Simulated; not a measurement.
# BSiH2+ (triplet): the correlation ladder, cc-pVDZ, part 2 of 2

Gaussian basis; cc-pVDZ, core rule «outside noble gas», up to 6 orbitals frozen. The steps go on from the part before.

## 8. CCSDT(Q) on UHF

The input, in.yaml:

```yaml
crystal:
  periodic: [false, false, false]
  atoms:
    - {symbol: Si, position_ang: [0.000000, 0.000000, 0.634524]}
    - {symbol: B, position_ang: [0.000000, 0.000000, -1.290679]}
    - {symbol: H, position_ang: [0.000000, -1.025810, -1.918468]}
    - {symbol: H, position_ang: [0.000000, 1.025810, -1.918468]}
basis:
  gaussian: {orbitals: cc-pVDZ}
total_charge: 1
magnetization: {spin_polarized: true, initial_magnetization: 2}
correlation: {method: ccsdt_q, electrons: outside_noble_gas}
```

Started as:

```bash
$ dft run in.yaml --threads 1 --pin off --events-out ev --progress --plain --max-ram 2816MiB --backend cpu
```

Output:

```text
Functional definition: HF
  name "HF"
  cite "Fock, Z. Phys. 61, 126 (1930) doi:10.1007/BF01340294"
  parent pbe
  exchange = exact_x
  correlation = 0
780 factors; integrals over basis functions are off by at most 1.5e-7 eV
mean field evaluation 1: about -8551.5390 eV, gradient 1.7e1 eV
mean field evaluation 2: about -8551.5984 eV, gradient 1.7e1 eV
mean field evaluation 4: about -8554.6044 eV, gradient 2.2e0 eV
mean field evaluation 8: about -8554.8401 eV, gradient 4.0e-1 eV
mean field evaluation 16: about -8554.8521 eV, gradient 1.6e-6 eV
mean field evaluation 32: about -8554.0189 eV, gradient 4.1e-6 eV
mean field evaluation 64: about -8554.0189 eV, gradient 3.7e-5 eV
mean field evaluation 96: about -8549.1655 eV, gradient 3.6e0 eV
mean field evaluation 128: about -8549.1898 eV, gradient 1.4e1 eV
mean field evaluation 160: about -8551.4485 eV, gradient 1.7e-2 eV
mean field evaluation 192: about -8551.9485 eV, gradient 4.5e-1 eV
mean field evaluation 224: about -8550.1075 eV, gradient 5.0e-2 eV
mean field evaluation 256: about -8551.3213 eV, gradient 2.0e0 eV
mean field evaluation 288: about -8549.4811 eV, gradient 3.4e-1 eV
mean field -8554.85205287 eV, -314.3850142558 hartree, gradient 1.6e-6 eV, S^2 2.012523; 8 other end points of the search recorded, 0 dependent functions left out
determinant -8554.85205287 eV, -314.3850142558 hartree, with singles and doubles -8559.07370506 eV, -314.5401571125 hartree
determinant -8554.01891444 eV, -314.3543969834 hartree, with singles and doubles -8557.98114479 eV, -314.5000062631 hartree
determinant -8551.97861254 eV, -314.2794172717 hartree, with singles and doubles -8556.07565784 eV, -314.4299809091 hartree
determinant -8551.44847752 eV, -314.2599351690 hartree, with singles and doubles -8555.91394951 eV, -314.4240382377 hartree
6 core orbitals not correlated: weight in the atoms' cores, before any rotation towards them, 1.000 or more for the frozen orbitals, at most 0.000 for the correlated occupied ones
reference -8554.85205287 eV, -314.3850142558 hartree; 5, 3 occupied and 31, 33 virtual orbitals, 780 factors
second order -3.28212671 eV of doubles, -0.00000000 eV of singles
cycle   1  -3.90420516 eV  change   -6.2e-1 eV  update   7.9e-2
cycle   2  -4.27763648 eV  change   -3.7e-1 eV  update   4.1e-2
cycle   3  -4.36649089 eV  change   -8.9e-2 eV  update   2.5e-2
cycle   4  -4.39357928 eV  change   -2.7e-2 eV  update   1.6e-2
cycle   5  -4.40205568 eV  change   -8.5e-3 eV  update   7.5e-3
cycle   6  -4.40227674 eV  change   -2.2e-4 eV  update   3.2e-3
cycle   7  -4.40195397 eV  change    3.2e-4 eV  update   1.0e-3
cycle   8  -4.40275751 eV  change   -8.0e-4 eV  update   5.2e-4
cycle   9  -4.40298347 eV  change   -2.3e-4 eV  update   2.5e-4
cycle  10  -4.40274874 eV  change    2.3e-4 eV  update   1.1e-4
cycle  11  -4.40279113 eV  change   -4.2e-5 eV  update   4.7e-5
cycle  12  -4.40282559 eV  change   -3.4e-5 eV  update   2.5e-5
cycle  13  -4.40285183 eV  change   -2.6e-5 eV  update   1.3e-5
cycle  14  -4.40285808 eV  change   -6.2e-6 eV  update   6.1e-6
cycle  15  -4.40285345 eV  change    4.6e-6 eV  update   3.0e-6
cycle  16  -4.40285109 eV  change    2.4e-6 eV  update   1.5e-6
cycle  17  -4.40285049 eV  change    6.0e-7 eV  update   8.8e-7
perturbative correction -0.00752785 eV, -0.0002766433 hartree
Total energy: -8559.26243120 eV, -314.5470926703 hartree
```

Run time: 9 s. Hardware: 1 thread of AMD EPYC 7R13, shared host; peak memory 0.36 GiB.

From the report: ⟨S²⟩ of the determinant 2.013 (pure triplet: 2.00); correlation -4.4104 eV; T1 0.040; largest double amplitude 0.11.

## 9. CCSDTQ on ROHF

Edit in.yaml of step 8 so:

```diff
@@ -10,3 +10,3 @@
 total_charge: 1
-magnetization: {spin_polarized: true, initial_magnetization: 2}
-correlation: {method: ccsdt_q, electrons: outside_noble_gas}
+magnetization: {spin_polarized: false, initial_magnetization: 2}
+correlation: {method: ccsdtq, electrons: outside_noble_gas}
```

Started as:

```bash
$ dft run in.yaml --threads 2 --pin off --events-out ev --progress --plain --max-ram 16896MiB --backend cuda --devices 0, --max-vram 18GiB
```

Output:

```text
Functional definition: HF
  name "HF"
  cite "Fock, Z. Phys. 61, 126 (1930) doi:10.1007/BF01340294"
  parent pbe
  exchange = exact_x
  correlation = 0
780 factors; integrals over basis functions are off by at most 1.5e-7 eV
mean field evaluation 1: about -8551.6238 eV, gradient 1.9e1 eV
mean field evaluation 2: about -8551.6814 eV, gradient 1.9e1 eV
mean field evaluation 4: about -8554.5360 eV, gradient 2.3e0 eV
mean field evaluation 8: about -8554.7071 eV, gradient 6.6e-1 eV
mean field evaluation 16: about -8554.7474 eV, gradient 2.0e-5 eV
mean field evaluation 32: about -8553.9238 eV, gradient 4.0e-1 eV
mean field evaluation 64: about -8552.7313 eV, gradient 1.1e1 eV
mean field evaluation 96: about -8551.1782 eV, gradient 1.6e0 eV
mean field evaluation 128: about -8553.8827 eV, gradient 7.8e-1 eV
mean field evaluation 160: about -8549.7289 eV, gradient 1.1e0 eV
mean field evaluation 192: about -8551.3895 eV, gradient 1.2e-3 eV
mean field evaluation 224: about -8551.0421 eV, gradient 6.1e0 eV
mean field -8554.74736873 eV, -314.3811671849 hartree, gradient 1.0e-6 eV, S^2 2.000000; 8 other end points of the search recorded, 0 dependent functions left out
mean field evaluation 256: about -8554.6044 eV, gradient 2.2e0 eV
mean field evaluation 288: about -8552.7114 eV, gradient 1.0e1 eV
determinant -8554.74736873 eV, -314.3811671849 hartree, with singles and doubles -8559.06765263 eV, -314.5399346899 hartree
determinant -8553.92666948 eV, -314.3510070438 hartree, with singles and doubles -8557.97621925 eV, -314.4998252529 hartree
determinant -8551.38951469 eV, -314.2577683250 hartree, with singles and doubles -8556.11168615 eV, -314.4313049253 hartree
6 core orbitals not correlated: weight in the atoms' cores, before any rotation towards them, 1.000 or more for the frozen orbitals, at most 0.000 for the correlated occupied ones
reference -8554.74736873 eV, -314.3811671849 hartree; 5, 3 occupied and 31, 33 virtual orbitals, 780 factors
second order -3.31805615 eV of doubles, -0.06054747 eV of singles
cycle   1  -3.99199204 eV  change   -6.1e-1 eV  update   8.0e-2
cycle   2  -4.37452611 eV  change   -3.8e-1 eV  update   4.3e-2
cycle   3  -4.47059428 eV  change   -9.6e-2 eV  update   2.9e-2
cycle   4  -4.50290046 eV  change   -3.2e-2 eV  update   1.8e-2
cycle   5  -4.51755073 eV  change   -1.5e-2 eV  update   8.9e-3
cycle   6  -4.51624498 eV  change    1.3e-3 eV  update   4.0e-3
cycle   7  -4.51333368 eV  change    2.9e-3 eV  update   1.8e-3
cycle   8  -4.51463512 eV  change   -1.3e-3 eV  update   1.4e-3
cycle   9  -4.51547597 eV  change   -8.4e-4 eV  update   8.4e-4
cycle  10  -4.51532991 eV  change    1.5e-4 eV  update   3.9e-4
cycle  11  -4.51537409 eV  change   -4.4e-5 eV  update   1.8e-4
cycle  12  -4.51539861 eV  change   -2.5e-5 eV  update   7.6e-5
cycle  13  -4.51539604 eV  change    2.6e-6 eV  update   3.1e-5
cycle  14  -4.51541901 eV  change   -2.3e-5 eV  update   2.5e-5
cycle  15  -4.51542551 eV  change   -6.5e-6 eV  update   2.1e-5
cycle  16  -4.51542257 eV  change    2.9e-6 eV  update   9.6e-6
cycle  17  -4.51541879 eV  change    3.8e-6 eV  update   3.9e-6
cycle  18  -4.51541729 eV  change    1.5e-6 eV  update   2.6e-6
cycle  19  -4.51541697 eV  change    3.1e-7 eV  update   1.4e-6
cycle  20  -4.51541753 eV  change   -5.5e-7 eV  update   7.7e-7
cycle  21  -4.51541781 eV  change   -2.9e-7 eV  update   3.5e-7
Total energy: -8559.26278655 eV, -314.5471057288 hartree
```

It took 34 s on 1 × H100 (card shared with other runs) with 2 threads of AMD EPYC 7R13, shared host; peak host memory 0.87 GiB.

From the report: correlation -4.5154 eV; T1 0.048; largest double amplitude 0.11.

## 10. CCSDTQ on UHF

Edit in.yaml of step 9 so:

```diff
@@ -10,3 +10,3 @@
 total_charge: 1
-magnetization: {spin_polarized: false, initial_magnetization: 2}
+magnetization: {spin_polarized: true, initial_magnetization: 2}
 correlation: {method: ccsdtq, electrons: outside_noble_gas}
```

The command is unchanged.

Output:

```text
Functional definition: HF
  name "HF"
  cite "Fock, Z. Phys. 61, 126 (1930) doi:10.1007/BF01340294"
  parent pbe
  exchange = exact_x
  correlation = 0
780 factors; integrals over basis functions are off by at most 1.5e-7 eV
mean field evaluation 1: about -8551.5390 eV, gradient 1.7e1 eV
mean field evaluation 2: about -8551.5984 eV, gradient 1.7e1 eV
mean field evaluation 4: about -8554.6044 eV, gradient 2.2e0 eV
mean field evaluation 8: about -8554.8401 eV, gradient 4.0e-1 eV
mean field evaluation 16: about -8554.8521 eV, gradient 1.6e-6 eV
mean field evaluation 32: about -8554.0189 eV, gradient 4.1e-6 eV
mean field evaluation 64: about -8554.0189 eV, gradient 3.7e-5 eV
mean field evaluation 96: about -8549.1655 eV, gradient 3.6e0 eV
mean field evaluation 128: about -8549.1898 eV, gradient 1.4e1 eV
mean field evaluation 160: about -8551.4485 eV, gradient 1.7e-2 eV
mean field evaluation 192: about -8551.9485 eV, gradient 4.5e-1 eV
mean field evaluation 224: about -8550.1075 eV, gradient 5.0e-2 eV
mean field evaluation 256: about -8551.3213 eV, gradient 2.0e0 eV
mean field evaluation 288: about -8549.4811 eV, gradient 3.4e-1 eV
mean field -8554.85205287 eV, -314.3850142558 hartree, gradient 1.6e-6 eV, S^2 2.012523; 8 other end points of the search recorded, 0 dependent functions left out
determinant -8554.85205287 eV, -314.3850142558 hartree, with singles and doubles -8559.07370342 eV, -314.5401570521 hartree
determinant -8554.01891444 eV, -314.3543969834 hartree, with singles and doubles -8557.98114326 eV, -314.5000062067 hartree
determinant -8551.97861254 eV, -314.2794172717 hartree, with singles and doubles -8556.07565281 eV, -314.4299807243 hartree
determinant -8551.44847752 eV, -314.2599351690 hartree, with singles and doubles -8555.91394748 eV, -314.4240381630 hartree
6 core orbitals not correlated: weight in the atoms' cores, before any rotation towards them, 1.000 or more for the frozen orbitals, at most 0.000 for the correlated occupied ones
reference -8554.85205287 eV, -314.3850142558 hartree; 5, 3 occupied and 31, 33 virtual orbitals, 780 factors
second order -3.28212671 eV of doubles, -0.00000000 eV of singles
cycle   1  -3.90420667 eV  change   -6.2e-1 eV  update   7.9e-2
cycle   2  -4.28357097 eV  change   -3.8e-1 eV  update   4.1e-2
cycle   3  -4.36781044 eV  change   -8.4e-2 eV  update   2.6e-2
cycle   4  -4.39877792 eV  change   -3.1e-2 eV  update   1.6e-2
cycle   5  -4.41239538 eV  change   -1.4e-2 eV  update   8.5e-3
cycle   6  -4.41202592 eV  change    3.7e-4 eV  update   3.9e-3
cycle   7  -4.40975836 eV  change    2.3e-3 eV  update   1.6e-3
cycle   8  -4.41061207 eV  change   -8.5e-4 eV  update   1.3e-3
cycle   9  -4.41121012 eV  change   -6.0e-4 eV  update   7.6e-4
cycle  10  -4.41105263 eV  change    1.6e-4 eV  update   3.5e-4
cycle  11  -4.41106961 eV  change   -1.7e-5 eV  update   1.7e-4
cycle  12  -4.41107755 eV  change   -7.9e-6 eV  update   6.7e-5
cycle  13  -4.41108956 eV  change   -1.2e-5 eV  update   3.2e-5
cycle  14  -4.41111302 eV  change   -2.3e-5 eV  update   3.0e-5
cycle  15  -4.41111956 eV  change   -6.5e-6 eV  update   2.4e-5
cycle  16  -4.41111695 eV  change    2.6e-6 eV  update   1.1e-5
cycle  17  -4.41111245 eV  change    4.5e-6 eV  update   3.9e-6
cycle  18  -4.41111066 eV  change    1.8e-6 eV  update   2.5e-6
cycle  19  -4.41111051 eV  change    1.5e-7 eV  update   1.3e-6
cycle  20  -4.41111120 eV  change   -6.8e-7 eV  update   8.0e-7
cycle  21  -4.41111162 eV  change   -4.2e-7 eV  update   3.8e-7
Total energy: -8559.26316448 eV, -314.5471196177 hartree
```

Run time: 40 s. Hardware: 1 × H100 (card shared with other runs) with 2 threads of AMD EPYC 7R13, shared host; peak host memory 0.87 GiB.

From the report: ⟨S²⟩ of the determinant 2.013 (pure triplet: 2.00); correlation -4.4111 eV; T1 0.040; largest double amplitude 0.11.

## 11. CASSCF and MRCISD+Q, 8 electrons in 10 orbitals

Edit in.yaml of step 10 so:

```diff
@@ -10,3 +10,3 @@
 total_charge: 1
-magnetization: {spin_polarized: true, initial_magnetization: 2}
-correlation: {method: ccsdtq, electrons: outside_noble_gas}
+magnetization: {spin_polarized: false, initial_magnetization: 2}
+correlation: {method: fic_mrcisd_q, electrons: outside_noble_gas, active_space: {window: {electrons: 8, orbitals: 10}, shells: [{species: B, l: s, shell: 2}, {species: B, l: p, shell: 2}, {species: H, l: s, shell: 1}, {species: Si, l: s, shell: 3}, {species: Si, l: p, shell: 3}]}}
```

The command is unchanged.

Output:

```text
Functional definition: HF
  name "HF"
  cite "Fock, Z. Phys. 61, 126 (1930) doi:10.1007/BF01340294"
  parent pbe
  exchange = exact_x
  correlation = 0
780 factors; integrals over basis functions are off by at most 1.5e-7 eV
mean field evaluation 1: about -8551.6238 eV, gradient 1.9e1 eV
mean field evaluation 2: about -8551.6814 eV, gradient 1.9e1 eV
mean field evaluation 4: about -8554.5360 eV, gradient 2.3e0 eV
mean field evaluation 8: about -8554.7071 eV, gradient 6.6e-1 eV
mean field evaluation 16: about -8554.7474 eV, gradient 2.0e-5 eV
mean field evaluation 32: about -8553.9950 eV, gradient 5.2e-1 eV
mean field evaluation 64: about -8552.9141 eV, gradient 1.4e1 eV
mean field -8554.74736873 eV, -314.3811671849 hartree, gradient 1.0e-6 eV, S^2 2.000000; 7 other end points of the search recorded, 0 dependent functions left out
reference -8554.74736873 eV, -314.3811671849 hartree; 11, 9 occupied and 31, 33 virtual orbitals, 780 factors
state -8556.82273710 eV, -314.4574355658 hartree
contracted CI cycle   1: correlation 0.00000000 eV, 0.0000000000 hartree, residual 1.12e1 eV
contracted CI cycle   2: correlation -2.21664402 eV, -0.0814601653 hartree, residual 2.35e0 eV
contracted CI cycle   3: correlation -2.30584285 eV, -0.0847381618 hartree, residual 4.73e-1 eV
contracted CI cycle   4: correlation -2.30935595 eV, -0.0848672657 hartree, residual 1.04e-1 eV
contracted CI cycle   5: correlation -2.30951453 eV, -0.0848730936 hartree, residual 2.22e-2 eV
contracted CI cycle   6: correlation -2.30952197 eV, -0.0848733669 hartree, residual 4.85e-3 eV
contracted CI cycle   7: correlation -2.30952232 eV, -0.0848733798 hartree, residual 1.07e-3 eV
state -8556.82273710 eV, -314.4574355658 hartree; corrected -8559.24995106 eV, -314.5466340334 hartree
Total energy: -8559.24995106 eV, -314.5466340334 hartree
Checks for a lower state left out: starts, orbital_swaps
```

Wall time 6.5 s (1 × H100 (card shared with other runs) with 2 threads of AMD EPYC 7R13, shared host); peak host memory 0.89 GiB.

From the report: 11,000 determinants; active occupations 1.98, 1.97, 1.94, 1.01, 0.98, 0.03, 0.03, 0.02, 0.02, 0.02.

## 12. CASSCF and NEVPT2, 8 electrons in 10 orbitals

The input, in.yaml:

```yaml
crystal:
  periodic: [false, false, false]
  atoms:
    - {symbol: Si, position_ang: [0.000000, 0.000000, 0.634524]}
    - {symbol: B, position_ang: [0.000000, 0.000000, -1.290679]}
    - {symbol: H, position_ang: [0.000000, -1.025810, -1.918468]}
    - {symbol: H, position_ang: [0.000000, 1.025810, -1.918468]}
basis:
  gaussian: {orbitals: cc-pVDZ}
total_charge: 1
magnetization: {spin_polarized: false, initial_magnetization: 2}
correlation: {method: sc_nevpt2, electrons: outside_noble_gas, active_space: {window: {electrons: 8, orbitals: 10}, shells: [{species: B, l: s, shell: 2}, {species: B, l: p, shell: 2}, {species: H, l: s, shell: 1}, {species: Si, l: s, shell: 3}, {species: Si, l: p, shell: 3}]}}
```

Started as:

```bash
$ dft run in.yaml --threads 1 --pin off --events-out ev --progress --plain --max-ram 2816MiB --backend cpu
```

Output:

```text
Functional definition: HF
  name "HF"
  cite "Fock, Z. Phys. 61, 126 (1930) doi:10.1007/BF01340294"
  parent pbe
  exchange = exact_x
  correlation = 0
780 factors; integrals over basis functions are off by at most 1.5e-7 eV
mean field evaluation 1: about -8551.6238 eV, gradient 1.9e1 eV
mean field evaluation 2: about -8551.6814 eV, gradient 1.9e1 eV
mean field evaluation 4: about -8554.5361 eV, gradient 2.3e0 eV
mean field evaluation 8: about -8554.7071 eV, gradient 6.6e-1 eV
mean field evaluation 16: about -8554.7474 eV, gradient 2.0e-5 eV
mean field evaluation 32: about -8553.9951 eV, gradient 5.2e-1 eV
mean field evaluation 64: about -8552.9141 eV, gradient 1.4e1 eV
mean field -8554.74736873 eV, -314.3811671849 hartree, gradient 1.0e-6 eV, S^2 2.000000; 7 other end points of the search recorded, 0 dependent functions left out
reference -8554.74736873 eV, -314.3811671849 hartree; 11, 9 occupied and 31, 33 virtual orbitals, 780 factors
state -8556.82273710 eV, -314.4574355658 hartree
state -8556.82273710 eV, -314.4574355658 hartree; corrected -8558.59888564 eV, -314.5227078206 hartree
Total energy: -8558.59888564 eV, -314.5227078206 hartree
Checks for a lower state left out: starts, orbital_swaps
```

It took 3.8 s on 1 thread of AMD EPYC 7R13, shared host; peak memory 0.36 GiB.

From the report: 11,000 determinants; active occupations 1.98, 1.97, 1.94, 1.01, 0.98, 0.03, 0.03, 0.02, 0.02, 0.02.

## 13. How many determinants matter

Natural occupations of the CASSCF valence state about the gap (report; correlated orbitals 1 to 10): 1.979, 1.967, 1.945, 1.005, 0.985, 0.031, 0.030, 0.024, 0.017, 0.017. The count of effectively unpaired electrons, Σ n²(2 − n)², is 2.03; a single determinant of this spin has 2.

## 14. Misses and costs

The yardstick is UCCSDTQ, where the cluster series has nearly closed. Rows without a time come out of other runs: HF, MP2 and CCSD of CCSD(T), CCSDT of CCSDT(Q), CASSCF and MRCISD of the multireference runs. The times of RCCSD(T), UCCSD(T) include forces.

Differences are taken before rounding.

| method | energy from the lowest RHF (meV) | from UCCSDTQ (meV) | time |
| --- | --- | --- | --- |
| RHF | 0.0 | +4515.8 |  |
| UHF | -104.7 | +4411.1 |  |
| RMP2 | -3378.6 | +1137.2 |  |
| UMP2 | -3386.8 | +1129.0 |  |
| CISD | -4084.7 | +431.1 | 1.2 s |
| RCCSD | -4320.7 | +195.1 |  |
| UCCSD | -4327.0 | +188.8 |  |
| RCCSD(T) | -4464.8 | +51.0 | 2.9 s |
| UCCSD(T) | -4465.8 | +50.0 | 3.1 s |
| BCCD(T) | -4468.8 | +47.0 | 2.3 s |
| RCCSDT | -4506.8 | +9.0 |  |
| UCCSDT | -4507.6 | +8.3 |  |
| RCCSDT(Q) | -4514.3 | +1.5 | 9.5 s |
| UCCSDT(Q) | -4515.1 | +0.7 | 9 s |
| RCCSDTQ | -4515.4 | +0.4 | 34 s (GPU) |
| UCCSDTQ | -4515.8 | 0 | 40 s (GPU) |
| CASSCF valence | -2075.4 | +2440.4 |  |
| NEVPT2 valence | -3851.5 | +664.3 | 3.8 s |
| MRCISD valence | -4384.9 | +130.9 |  |
| MRCISD+Q valence | -4502.6 | +13.2 | 6.5 s (GPU) |

Some runs used a GPU and others CPU threads alone; cost is compared among the CPU runs only.

Among the levels timed on like hardware, those that no quicker one beats, quickest first: CISD (1.2 s, +431.1 meV); BCCD(T) (2.3 s, +47.0 meV); UCCSDT(Q) (9 s, +0.7 meV).

## 15. Outcome

The summary covers parts 1 to 2.

| quantity | value |
| --- | --- |
| UCCSDTQ below the RHF energy | -4.5158 eV |
| RMP2 from UCCSDTQ | +1137.2 meV |
| UMP2 from UCCSDTQ | +1129.0 meV |
| RCCSD from UCCSDTQ | +195.1 meV |
| RCCSD(T) from UCCSDTQ | +51.0 meV |
| UCCSD(T) from UCCSDTQ | +50.0 meV |
| RCCSDT(Q) from UCCSDTQ | +1.5 meV |
| UCCSDT(Q) from UCCSDTQ | +0.7 meV |
| NEVPT2 valence from UCCSDTQ | +664.3 meV |
| MRCISD+Q valence from UCCSDTQ | +13.2 meV |
| levels within 1 kcal/mol (43 meV) | RCCSDT, UCCSDT, RCCSDT(Q), UCCSDT(Q), RCCSDTQ, MRCISD+Q valence |
| T1 diagnostic | 0.043 |
| effectively unpaired electrons | 2.03 |

RCCSD(T) misses by +51.0 meV, 1.1 % of the correlation energy. The occupations are near whole numbers, but T1 = 0.043 shows that the orbitals relax strongly. Of the multireference levels listed MRCISD+Q valence comes nearest in total energy (+13.2 meV), which doesn't show that its space is the better one. These misses are within one basis, not against nature; the frozen cores of restricted and unrestricted runs differ, which can shift their rows.

UCCSDT(Q) reaches 0.7 meV from the reference in 9 s; the quickest level in the cost chart, CISD, takes 1.2 s and misses by 431.1 meV.
